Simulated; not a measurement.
**Computed properties of Sb₂Pt**

Sb2Pt:
```
CELL_PARAMETERS angstrom
      6.55315     0.00000     0.00000
      0.00000     6.55315     0.00000
      0.00000     0.00000     6.55315
ATOMIC_POSITIONS crystal
  Sb 0.37494 0.12506 0.87494
  Sb 0.62506 0.87494 0.12506
  Sb 0.12506 0.87494 0.37494
  Sb 0.87494 0.12506 0.62506
  Sb 0.87494 0.37494 0.12506
  Sb 0.12506 0.62506 0.87494
  Sb 0.62506 0.62506 0.62506
  Sb 0.37494 0.37494 0.37494
  Pt 0.00000 0.50000 0.50000
  Pt 0.50000 0.50000 0.00000
  Pt 0.50000 0.00000 0.50000
  Pt 0.00000 0.00000 0.00000
```

Space group Pa-3 (No. 205); conventional cell a = 6.5531 Å, b = 6.5531 Å, c = 6.5531 Å, α = 90.00°, β = 90.00°, γ = 90.00°.

Method: PBE in a plane-wave PAW code. Structure relaxed to zero pressure with the same functional. Other levels are named where they apply.

**Cell and energy**

| Quantity | Value |
|---|---|
| Volume per atom | 23.45 Å³ |
| Density | 10.35 g/cm³ |
| Formation energy from the elements (no fitted shifts) | -0.47 eV/atom |

**Electronic structure**

| Quantity | Value |
|---|---|
| Electronic character | metallic (no gap) |
| Density of states at the Fermi level | 0.05 states/eV per atom (mean over ±0.08 eV) |
| Gap with spin–orbit coupling | none (metallic) |

**Mechanics**

| Property | Result |
|---|---|
| Bulk modulus (Birch–Murnaghan fit) | 104 GPa |
| Pressure derivative B′ | 5.1 |

Measured values beside these (the calculation is for a static lattice, so differences also hold thermal and zero-point effects unless the basis says static lattice):

| quantity | measured | PBE | basis and source |
|---|---|---|---|
| gap (eV) | 0.11 | 0.00 (0.00 with spin–orbit coupling) | 0 K or low temperature; as given in Y. Saeed, N. Singh, D. Parker et al., Journal of Applied Physics (2013), arXiv:1402.4256 |
| a (Å) | 6.440 | 6.553 | temperature not stated; as given in Y. Saeed, N. Singh, D. Parker et al., Journal of Applied Physics (2013), arXiv:1402.4256 |

The PBE relaxation kept the symmetry of its start. The run is not spin-polarised. The references are the lowest solids computed at this level, not always the standard phases. Scalar-relativistic: spin–orbit coupling is off unless named, which matters more the heavier the elements.

Potentials: the later of the program's two PAW sets.
